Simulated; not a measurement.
# BP (triplet): trial inputs and their diagnosis at distance B1–P2 = 2.375 Å

2 inputs are run for BP (triplet) as typed; the log has to tell whether the result can be used and what must change.

Program: an electronic-structure code, Gaussian basis. Level of theory: the settings change from run to run. These are calculated values, not measurements.

22 further runs of the same task are left out: 1 for a known fault of the program, 16 that didn't finish, 5 set aside as unsound or not needed. Runs told in other sessions of the task aren't counted.

## (1) The system

The geometry derives from a PBE0/def2-TZVP stationary point (not a proven minimum). One bond is set to the value named and the two fragments are kept rigid.

2 atoms, charge 0, spin multiplicity 3.

Atoms are counted from 1 here; the program's logs count them from 0.

No contacts short enough for the rule that draws bonds.

## (2) Attempt 1

File in.yaml:

```yaml
crystal:
  periodic: [false, false, false]
  atoms:
    - {symbol: B, position_ang: [0.000000, 0.000000, 0.000000]}
    - {symbol: P, position_ang: [0.000000, 0.000000, 2.375000]}
basis:
  gaussian: {orbitals: "6-31++G**", point_charges: [{charge: 0.50, position_ang: [4.769, 0.737, -0.942]}]}
magnetization: {spin_polarized: false, initial_magnetization: 2}
correlation: {method: sc_nevpt2, electrons: valence, active_space: {window: {electrons: 2, orbitals: 5}}}
output: {forces: true}
```

Started as:

```console
> dft run in.yaml --threads 1 --pin off --events-out ev --progress --plain --max-ram 2393MiB
```

What it wrote:

```text
Functional definition: HF
  name "HF"
  cite "Fock, Z. Phys. 61, 126 (1930) doi:10.1007/BF01340294"
  parent pbe
  exchange = exact_x
  correlation = 0
357 factors; integrals over basis functions are off by at most 8.4e-4 eV
mean field evaluation 1: about -9936.3261 eV, gradient 8.9e0 eV
mean field evaluation 2: about -9936.3368 eV, gradient 8.9e0 eV
mean field evaluation 4: about -9937.2126 eV, gradient 1.4e0 eV
mean field evaluation 8: about -9937.3008 eV, gradient 4.0e-1 eV
mean field evaluation 16: about -9937.3130 eV, gradient 1.3e-1 eV
mean field evaluation 32: about -9938.2210 eV, gradient 1.5e0 eV
mean field evaluation 64: about -9937.2620 eV, gradient 2.3e-5 eV
mean field -9938.33808209 eV, -365.2271880694 hartree, gradient 2.6e-6 eV, S^2 2.000000; 9 other end points of the search recorded, 0 dependent functions left out
reference -9938.33808209 eV, -365.2271880694 hartree; 11, 9 occupied and 31, 33 virtual orbitals, 357 factors
state -9938.41795505 eV, -365.2301233464 hartree
state -9938.41795505 eV, -365.2301233464 hartree; corrected -9941.83760331 eV, -365.3557931020 hartree
WARN: 1 active orbitals are nearly empty or full. The corrections depend on them more than the energy does, and are more stable in an active space without them
the calculation of the forces begins
Error: an active orbital is full or empty, and SC-NEVPT2 has no forces then: leave it out of the active space
```

Run time: 1.7 s. Hardware: 1 thread of Intel Xeon at 2.80GHz, shared host.

Diagnosis: The run stopped with an error. It says: «an active orbital is full or empty, and SC-NEVPT2 has no forces then: leave it out of the active space». Cure: drop the forces, or choose an active space whose orbitals are all partly filled.

## (3) Attempt 2

File in.yaml:

```yaml
crystal:
  periodic: [false, false, false]
  atoms:
    - {symbol: B, position_ang: [0.000000, 0.000000, 0.000000]}
    - {symbol: P, position_ang: [0.000000, 0.000000, 2.375000]}
basis:
  gaussian: {orbitals: cc-pVTZ, point_charges: [{charge: -0.50, position_ang: [2.663, 0.599, -0.215]}]}
magnetization: {spin_polarized: true, initial_magnetization: 6}
correlation: {method: ccsd, electrons: outside_noble_gas}
accuracy: high
scf: {lower_state_search: off}
output: {forces: true}
```

Same command.

What it wrote, shortened:

```text
Functional definition: HF
  name "HF"
  cite "Fock, Z. Phys. 61, 126 (1930) doi:10.1007/BF01340294"
  parent pbe
[...]
866 factors; integrals over basis functions are off by at most 4.0e-9 eV
[...]
mean field -9936.34185418 eV, -365.1538280469 hartree, gradient 3.0e-8 eV, S^2 12.001521; 0 other end points of the search recorded, 0 dependent functions left out
6 core orbitals not correlated: weight in the atoms' cores, before any rotation towards them, 1.000 or more for the frozen orbitals, at most 0.000 for the correlated occupied ones
reference -9936.34185418 eV, -365.1538280469 hartree; 7, 1 occupied and 51, 57 virtual orbitals, 866 factors
second order -2.86752205 eV of doubles, -0.00000000 eV of singles
cycle   1  -3.34267965 eV  change   -4.8e-1 eV  update   5.2e-2
[...]
cycle  23  -3.49917518 eV  change  -2.9e-12 eV  update  4.9e-10
[...]
Total energy: -9939.84102936 eV, -365.2824203628 hartree
Atom 0 at     0.000000     0.000000     0.000000 Å, force    -0.137718    -0.030977    -0.308031 eV/Å
Atom 1 at     0.000000     0.000000     2.375000 Å, force     0.093840     0.021108     0.227882 eV/Å
Dipole moment:     0.158029     0.035546     0.417983 e Å
Checks for a lower state left out: starts, cluster_reference, orbital_swaps, neighbouring_geometries, increment
```

Run time: 9.5 s. Hardware: 1 thread of Intel Xeon at 2.80GHz, shared host; peak memory 0.38 GiB.

What is wrong: The run converged, which proves nothing about the input. Far too many unpaired electrons are asked for. Its energy belongs to the state of multiplicity 7, not to the triplet that was meant. To mend it, set initial_magnetization to that of the wanted state.

## (4) How the runs ended

```csv
attempt,level,ended,cause,time
1,"NEVPT2(2,5)/6-31++G**",stopped by an error,"an active orbital is full or empty, and SC-NEVPT2 has no forces then: leave it out of the active space",1.7 s
2,CCSD on UHF/cc-pVTZ,converged,far too many unpaired electrons are asked for,9.5 s
```

1 stopped by an error, 1 converged. The input that converges on a wrong geometry or spin is the dangerous one: no error points at it, so geometry and ⟨S²⟩ have to be checked.
